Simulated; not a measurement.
For 2H WS₂, PBEsol (PAW) gives:

| Property | Value |
|---|---|
| equilibrium lattice constant a | 3.146 Å |
| c axis length | 12.694 Å |
| band gap at the measured cell | 0.93 eV |

Task: What does HSE06 (plane waves, PAW) give for the same quantities?

Result: 
- lattice constant a: 3.158 Å (increases by 0.4 %)
- lattice parameter c: 14.262 Å (goes up by 12 %)
- band gap at the measured cell: 1.50 eV (rises by 0.57 eV)

For comparison: lattice constant a 3.153 Å (measured, 300 K, no zero-point or thermal correction; as tabulated in arXiv:1605.07067); lattice parameter c 12.323 Å (measured, 300 K, no zero-point or thermal correction; as tabulated in arXiv:1605.07067); band gap 1.35 eV (measured, room temperature, not corrected to a static lattice, bulk 2H; as tabulated in Bastos et al. (2019), arXiv:1903.08112).

Changes are worked out from the printed values.

Unless a cell is named, each level is at its own relaxed cell (PBEsol 18.13, HSE06 20.53 Å³/atom).

Levels without +SOC leave out spin–orbit coupling, which shifts energies and cells of such heavy elements.

Spin–orbit coupling is included only where a level's name says +SOC; with heavier elements it mostly lowers gaps and can invert bands. Density-functional gaps are differences of (generalised) Kohn–Sham levels.

The crystal itself was run without spin with PBEsol, HSE06; a magnetic state was not tried in these runs.

Caveats: the cell comes from a level without a dispersion term, which matters for the spacing of layers, chains or molecules (PBEsol, HSE06). The program's density-functional and Hartree–Fock values are scalar-relativistic unless marked +SOC, with PAW data made under PBE.
